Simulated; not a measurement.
# LiPH₂ (triplet): one geometry, many settings at scale of all distances = 1.320

What do other methods and options give for LiPH₂ (triplet) at this geometry, and how long do they take?

Method: the settings change from run to run; program: unnamed code, Gaussian basis.

34 further runs of the same task are left out: 19 for a known fault of the program, 11 that didn't finish, 4 set aside as unsound or not needed. Runs told in other sessions of the task aren't counted.

### Step 1. The geometry

The geometry derives from a PBE0/def2-TZVP stationary point (not a proven minimum). All distances are scaled together.

4 atoms, charge 0, spin multiplicity 3.

Atoms are counted from 1 here; the program's logs count them from 0.

No contacts short enough for the rule that draws bonds.

### Step 2. CASSCF(2,6)/6-31G*

in.yaml

```yaml
crystal:
  periodic: [false, false, false]
  atoms:
    - {symbol: P, position_ang: [0.000000, 0.036057, 0.645422]}
    - {symbol: Li, position_ang: [0.000000, -0.001469, -3.402231]}
    - {symbol: H, position_ang: [0.000000, 0.665672, 2.424684]}
    - {symbol: H, position_ang: [0.000000, -1.763586, 1.170511]}
basis:
  gaussian: {orbitals: "6-31G*"}
magnetization: {spin_polarized: false, initial_magnetization: 2}
correlation: {active_space: {window: {electrons: 2, orbitals: 6}}}
```

Command:

```
$ dft run in.yaml --threads 1 --pin off --events-out ev --progress --plain --max-ram 2393MiB
```

What it wrote:

```text
Functional definition: HF
  name "HF"
  cite "Fock, Z. Phys. 61, 126 (1930) doi:10.1007/BF01340294"
  parent pbe
  exchange = exact_x
  correlation = 0
370 factors; integrals over basis functions are off by at most 5.8e-4 eV
mean field evaluation 1: about -9501.1910 eV, gradient 5.5e0 eV
mean field evaluation 2: about -9501.2065 eV, gradient 5.5e0 eV
mean field evaluation 4: about -9501.5833 eV, gradient 4.4e-1 eV
mean field evaluation 8: about -9501.5850 eV, gradient 3.5e-2 eV
mean field -9501.58503377 eV, -349.1768095855 hartree, gradient 1.5e-6 eV, S^2 2.000000; 0 other end points of the search recorded, 0 dependent functions left out
reference -9501.58503377 eV, -349.1768095855 hartree; 11, 9 occupied and 27, 29 virtual orbitals, 370 factors
state -9501.59004211 eV, -349.1769936383 hartree
Total energy: -9501.59004211 eV, -349.1769936383 hartree
```

Wall time 0.78 s (1 thread of AMD EPYC 9B45, shared host).

From the report: 36 determinants; active occupations 1.00, 1.00, 0.00, 0.00, 0.00, 0.00.

### Step 3. MP2 on ROHF/6-31G

in.yaml, as its differences from that of step 2:

```diff
@@ -8,4 +8,5 @@
 basis:
-  gaussian: {orbitals: "6-31G*"}
+  gaussian: {orbitals: 6-31G}
 magnetization: {spin_polarized: false, initial_magnetization: 2}
-correlation: {active_space: {window: {electrons: 2, orbitals: 6}}}
+correlation: {method: mp2, electrons: outside_noble_gas}
+output: {forces: true}
```

Launched as before.

What it wrote:

```text
Functional definition: HF
  name "HF"
  cite "Fock, Z. Phys. 61, 126 (1930) doi:10.1007/BF01340294"
  parent pbe
  exchange = exact_x
  correlation = 0
330 factors; integrals over basis functions are off by at most 2.9e-4 eV
mean field evaluation 1: about -9500.8605 eV, gradient 4.3e0 eV
mean field evaluation 2: about -9500.8606 eV, gradient 4.3e0 eV
mean field evaluation 4: about -9501.1687 eV, gradient 3.1e-1 eV
mean field evaluation 8: about -9501.1697 eV, gradient 3.0e-3 eV
mean field -9501.16967951 eV, -349.1615455978 hartree, gradient 1.6e-6 eV, S^2 2.000000; 0 other end points of the search recorded, 0 dependent functions left out
mean field evaluation 16: about -9501.0976 eV, gradient 1.7e0 eV
6 core orbitals not correlated: weight in the atoms' cores, before any rotation towards them, 1.000 or more for the frozen orbitals, at most 0.000 for the correlated occupied ones
reference -9501.16967951 eV, -349.1615455978 hartree; 5, 3 occupied and 15, 17 virtual orbitals, 330 factors
second order -1.70275160 eV of doubles, -0.01661673 eV of singles
the calculation of the forces begins
Total energy: -9502.88904784 eV, -349.2247312186 hartree
Atom 0 at     0.000000     0.036057     0.645422 Å, force     0.000000    -1.820047     3.519059 eV/Å
Atom 1 at     0.000000    -0.001469    -3.402231 Å, force    -0.000000    -0.002288     0.005367 eV/Å
Atom 2 at     0.000000     0.665672     2.424684 Å, force     0.000000    -1.104820    -2.783564 eV/Å
Atom 3 at     0.000000    -1.763586     1.170511 Å, force    -0.000000     2.927155    -0.740862 eV/Å
Dipole moment:     0.000000     0.024175     0.075591 e Å
```

Wall time 0.18 s (1 thread of AMD EPYC 9B45, shared host).

### Step 4. CCSD on ROHF/6-31G

in.yaml, as its differences from that of step 3:

```diff
@@ -10,3 +10,2 @@
 magnetization: {spin_polarized: false, initial_magnetization: 2}
-correlation: {method: mp2, electrons: outside_noble_gas}
-output: {forces: true}
+correlation: {method: ccsd, electrons: outside_noble_gas}
```

Same command.

What it wrote:

```text
Functional definition: HF
  name "HF"
  cite "Fock, Z. Phys. 61, 126 (1930) doi:10.1007/BF01340294"
  parent pbe
  exchange = exact_x
  correlation = 0
330 factors; integrals over basis functions are off by at most 2.9e-4 eV
mean field evaluation 1: about -9500.8605 eV, gradient 4.3e0 eV
mean field evaluation 2: about -9500.8606 eV, gradient 4.3e0 eV
mean field evaluation 4: about -9501.1687 eV, gradient 3.1e-1 eV
mean field evaluation 8: about -9501.1697 eV, gradient 3.0e-3 eV
mean field evaluation 16: about -9501.1686 eV, gradient 3.2e-1 eV
mean field evaluation 32: about -9499.3062 eV, gradient 4.0e-3 eV
mean field -9501.16967951 eV, -349.1615455978 hartree, gradient 1.6e-6 eV, S^2 2.000000; 1 other end points of the search recorded, 0 dependent functions left out
determinant -9501.16967951 eV, -349.1615455978 hartree, with singles and doubles -9503.71240818 eV, -349.2549891529 hartree
determinant -9499.30612517 eV, -349.0930612391 hartree, with singles and doubles -9501.83951959 eV, -349.1861617669 hartree
6 core orbitals not correlated: weight in the atoms' cores, before any rotation towards them, 1.000 or more for the frozen orbitals, at most 0.000 for the correlated occupied ones
reference -9501.16967951 eV, -349.1615455978 hartree; 5, 3 occupied and 15, 17 virtual orbitals, 330 factors
second order -1.70275160 eV of doubles, -0.01661673 eV of singles
cycle   1  -2.54439189 eV  change   -6.7e-3 eV  update   8.2e-3
cycle   2  -2.54638448 eV  change   -2.0e-3 eV  update   4.1e-3
cycle   3  -2.54752555 eV  change   -1.1e-3 eV  update   1.8e-3
cycle   4  -2.54795938 eV  change   -4.3e-4 eV  update   8.0e-4
cycle   5  -2.54813435 eV  change   -1.7e-4 eV  update   3.8e-4
cycle   6  -2.54830704 eV  change   -1.7e-4 eV  update   2.2e-4
cycle   7  -2.54840896 eV  change   -1.0e-4 eV  update   1.1e-4
cycle   8  -2.54845535 eV  change   -4.6e-5 eV  update   4.7e-5
cycle   9  -2.54846923 eV  change   -1.4e-5 eV  update   1.8e-5
cycle  10  -2.54847524 eV  change   -6.0e-6 eV  update   8.6e-6
Total energy: -9503.71815475 eV, -349.2552003356 hartree
```

It took 0.3 s on 1 thread of AMD EPYC 9B45, shared host.

From the report: correlation -2.5485 eV; T1 0.023; largest double amplitude 0.10.

### Step 5. CISD/6-31G

in.yaml, as its differences from that of step 4:

```diff
@@ -10,2 +10,3 @@
 magnetization: {spin_polarized: false, initial_magnetization: 2}
-correlation: {method: ccsd, electrons: outside_noble_gas}
+correlation: {active_space: {ras: {orbitals: [3, 2, 15], electrons: 8, max_holes: 2, max_particles: 2}, fixed_orbitals: true}}
+scf: {lower_state_search: light}
```

The command is unchanged.

What it wrote:

```text
Functional definition: HF
  name "HF"
  cite "Fock, Z. Phys. 61, 126 (1930) doi:10.1007/BF01340294"
  parent pbe
  exchange = exact_x
  correlation = 0
330 factors; integrals over basis functions are off by at most 2.9e-4 eV
mean field evaluation 1: about -9500.8605 eV, gradient 4.3e0 eV
mean field evaluation 2: about -9500.8606 eV, gradient 4.3e0 eV
mean field evaluation 4: about -9501.1687 eV, gradient 3.1e-1 eV
mean field evaluation 8: about -9501.1697 eV, gradient 3.0e-3 eV
mean field -9501.16967951 eV, -349.1615455978 hartree, gradient 1.6e-6 eV, S^2 2.000000; 0 other end points of the search recorded, 0 dependent functions left out
reference -9501.16967951 eV, -349.1615455978 hartree; 11, 9 occupied and 15, 17 virtual orbitals, 330 factors
state -9503.57434100 eV, -349.2499152778 hartree
Total energy: -9503.57434100 eV, -349.2499152778 hartree
```

It took 0.27 s on 1 thread of AMD EPYC 9B45, shared host.

From the report: 10,172 determinants.

### Step 6. CCSD(T)/6-31G

in.yaml, as its differences from that of step 5:

```diff
@@ -10,3 +10,4 @@
 magnetization: {spin_polarized: false, initial_magnetization: 2}
-correlation: {active_space: {ras: {orbitals: [3, 2, 15], electrons: 8, max_holes: 2, max_particles: 2}, fixed_orbitals: true}}
-scf: {lower_state_search: light}
+hamiltonian: {xc: {name: PBE0}}
+correlation: {method: ccsd_t, electrons: all}
+scf: {lower_state_search: off}
```

The command is unchanged.

What it wrote:

```text
Functional definition: PBE0
  name "PBE0"
  cite "Adamo & Barone, J. Chem. Phys. 110, 6158 (1999) doi:10.1063/1.478522"
  cite "Perdew, Burke & Ernzerhof, Phys. Rev. Lett. 77, 3865 (1996) doi:10.1103/PhysRevLett.77.3865"
  parent pbe
  parameter a = 0.25
  parameter kappa = 0.804
  parameter beta = 0.06672455060314922
  exchange = (1 - a)*pbe_x(kappa = kappa, mu = beta*pi^2/3) + a*exact_x
  correlation = pbe_c(beta = beta)
these checks for a lower state are left out or cut short: stability, starts, cluster_reference, orbital_swaps, neighbouring_geometries, increment
330 factors; integrals over basis functions are off by at most 2.9e-4 eV
mean field evaluation 1: about -9515.9772 eV, gradient 4.8e0 eV
mean field evaluation 2: about -9515.9851 eV, gradient 4.8e0 eV
mean field evaluation 4: about -9516.4361 eV, gradient 1.2e0 eV
mean field evaluation 8: about -9516.4490 eV, gradient 1.9e-2 eV
mean field evaluation 16: about -9516.4490 eV, gradient 2.8e-5 eV
mean field -9516.44902826 eV, -349.7230513079 hartree, gradient 2.1e-6 eV, S^2 2.000000; 0 other end points of the search recorded, 0 dependent functions left out
reference -9500.97235363 eV, -349.1542940056 hartree; 11, 9 occupied and 15, 17 virtual orbitals, 330 factors
second order -1.92230774 eV of doubles, -0.17918356 eV of singles
cycle   1  -2.50451366 eV  change   -4.1e-1 eV  update   7.7e-2
cycle   2  -2.80084710 eV  change   -3.0e-1 eV  update   4.0e-2
cycle   3  -2.82278288 eV  change   -2.2e-2 eV  update   1.3e-2
cycle   4  -2.83634547 eV  change   -1.4e-2 eV  update   7.1e-3
cycle   5  -2.83744662 eV  change   -1.1e-3 eV  update   3.3e-3
cycle   6  -2.83785596 eV  change   -4.1e-4 eV  update   1.5e-3
cycle   7  -2.83905960 eV  change   -1.2e-3 eV  update   8.2e-4
cycle   8  -2.83919242 eV  change   -1.3e-4 eV  update   4.1e-4
cycle   9  -2.83909129 eV  change    1.0e-4 eV  update   1.5e-4
cycle  10  -2.83916922 eV  change   -7.8e-5 eV  update   5.8e-5
cycle  11  -2.83917763 eV  change   -8.4e-6 eV  update   2.3e-5
perturbative correction -0.04213836 eV, -0.0015485560 hartree
Total energy: -9503.85366962 eV, -349.2601804153 hartree
Checks for a lower state left out: stability, starts, cluster_reference, orbital_swaps, neighbouring_geometries, increment
```

Run time: 0.63 s. Hardware: 1 thread of AMD EPYC 9B45, shared host.

From the report: correlation -2.8813 eV; T1 0.022; largest double amplitude 0.11. The orbitals are Kohn-Sham ones, so correlation energy and T1 don't compare with those on Hartree-Fock orbitals.

### Step 7. CCSDT on ROHF/def2-mTZVP

in.yaml, as its differences from that of step 6:

```diff
@@ -8,6 +8,5 @@
 basis:
-  gaussian: {orbitals: 6-31G}
+  gaussian: {orbitals: def2-mTZVP}
 magnetization: {spin_polarized: false, initial_magnetization: 2}
-hamiltonian: {xc: {name: PBE0}}
-correlation: {method: ccsd_t, electrons: all}
-scf: {lower_state_search: off}
+correlation: {method: ccsdt, electrons: outside_noble_gas}
+output: {forces: true}
```

The command is unchanged.

What it wrote:

```text
Functional definition: HF
  name "HF"
  cite "Fock, Z. Phys. 61, 126 (1930) doi:10.1007/BF01340294"
  parent pbe
  exchange = exact_x
  correlation = 0
578 factors; integrals over basis functions are off by at most 2.4e-7 eV
mean field evaluation 1: about -9501.6962 eV, gradient 5.6e0 eV
mean field evaluation 2: about -9501.7162 eV, gradient 5.7e0 eV
mean field evaluation 4: about -9502.1995 eV, gradient 6.1e-1 eV
mean field evaluation 8: about -9502.2075 eV, gradient 1.4e-1 eV
mean field evaluation 16: about -9502.1238 eV, gradient 2.0e0 eV
mean field evaluation 32: about -9499.6067 eV, gradient 1.6e-1 eV
mean field evaluation 64: about -9499.2642 eV, gradient 5.8e-2 eV
mean field -9502.20782338 eV, -349.1996966815 hartree, gradient 1.7e-6 eV, S^2 2.000000; 1 other end points of the search recorded, 0 dependent functions left out
mean field evaluation 96: about -9502.3718 eV, gradient 3.3e-1 eV
determinant -9502.20782338 eV, -349.1996966815 hartree, with singles and doubles -9506.09397113 eV, -349.3425099770 hartree
determinant -9499.60882492 eV, -349.1041852498 hartree, with singles and doubles -9503.54719360 eV, -349.2489176290 hartree
6 core orbitals not correlated: weight in the atoms' cores, before any rotation towards them, 1.000 or more for the frozen orbitals, at most 0.000 for the correlated occupied ones
reference -9502.20782338 eV, -349.1996966815 hartree; 5, 3 occupied and 25, 27 virtual orbitals, 578 factors
second order -2.83067502 eV of doubles, -0.06696537 eV of singles
cycle   1  -3.47829906 eV  change   -5.8e-1 eV  update   8.9e-2
cycle   2  -3.91293908 eV  change   -4.3e-1 eV  update   4.5e-2
cycle   3  -4.03290607 eV  change   -1.2e-1 eV  update   2.0e-2
cycle   4  -4.04078860 eV  change   -7.9e-3 eV  update   9.3e-3
cycle   5  -4.04902268 eV  change   -8.2e-3 eV  update   4.9e-3
cycle   6  -4.04787199 eV  change    1.2e-3 eV  update   2.8e-3
cycle   7  -4.04994445 eV  change   -2.1e-3 eV  update   1.6e-3
cycle   8  -4.05181166 eV  change   -1.9e-3 eV  update   8.5e-4
cycle   9  -4.05141325 eV  change    4.0e-4 eV  update   4.6e-4
cycle  10  -4.05127373 eV  change    1.4e-4 eV  update   1.9e-4
cycle  11  -4.05141228 eV  change   -1.4e-4 eV  update   9.0e-5
cycle  12  -4.05139829 eV  change    1.4e-5 eV  update   5.2e-5
cycle  13  -4.05144964 eV  change   -5.1e-5 eV  update   2.2e-5
cycle  14  -4.05142623 eV  change    2.3e-5 eV  update   1.1e-5
cycle  15  -4.05142151 eV  change    4.7e-6 eV  update   9.0e-6
cycle  16  -4.05142336 eV  change   -1.9e-6 eV  update   6.5e-6
cycle  17  -4.05142437 eV  change   -1.0e-6 eV  update   4.2e-6
cycle  18  -4.05142573 eV  change   -1.4e-6 eV  update   1.4e-6
cycle  19  -4.05142631 eV  change   -5.8e-7 eV  update   7.3e-7
the calculation of the forces begins
mean field evaluation 128: about -9502.2078 eV, gradient 1.7e-6 eV
Total energy: -9506.25924969 eV, -349.3485838522 hartree
Atom 0 at     0.000000     0.036057     0.645422 Å, force     0.000000    -1.717532     3.298806 eV/Å
Atom 1 at     0.000000    -0.001469    -3.402231 Å, force     0.000000    -0.001746     0.003299 eV/Å
Atom 2 at     0.000000     0.665672     2.424684 Å, force    -0.000000    -1.015453    -2.595936 eV/Å
Atom 3 at     0.000000    -1.763586     1.170511 Å, force     0.000000     2.734731    -0.706169 eV/Å
Dipole moment:     0.000000     0.018246    -0.016957 e Å
```

Run time: 12 s. Hardware: 1 thread of AMD EPYC 9B45, shared host; peak memory 0.34 GiB.

From the report: correlation -4.0514 eV; T1 0.025; largest double amplitude 0.08.

### Step 8. All runs side by side

Where basis and cores are those of an earlier FCI/6-31G run (-9503.7665 eV), and the records show the same count of frozen orbitals and kind of state, the miss against it is given; a blank cell means that this couldn't be shown.

| level | correlated | functions | energy (eV) | from FCI (meV) | time |
| --- | --- | --- | --- | --- | --- |
| CASSCF(2,6)/6-31G* |  | 38 | -9501.5900 |  | 0.78 s |
| MP2 on ROHF/6-31G | outside noble gas | 26 | -9502.8890 | 877.4 | 0.18 s |
| CCSD on ROHF/6-31G | outside noble gas | 26 | -9503.7182 | 48.3 | 0.3 s |
| CISD/6-31G | outside noble gas | 26 | -9503.5743 | 192.1 | 0.27 s |
| CCSD(T)/6-31G (on PBE0 orbitals) | all | 26 | -9503.8537 |  | 0.63 s |
| CCSDT on ROHF/def2-mTZVP | outside noble gas | 36 | -9506.2592 |  | 12 s |

### Step 9. Summary of results

| quantity | value |
| --- | --- |
| runs | 6 |
| quickest | MP2 on ROHF/6-31G, 0.18 s |
| slowest | CCSDT on ROHF/def2-mTZVP, 12 s |

In words: Total energies in different bases, with other cores or another treatment of relativity can't be set against each other. CCSDT on ROHF/def2-mTZVP took 67 times as long as MP2 on ROHF/6-31G; the jobs differ in more than the method. Among the correlated runs with a miss given, it spans +48 to +877 meV.
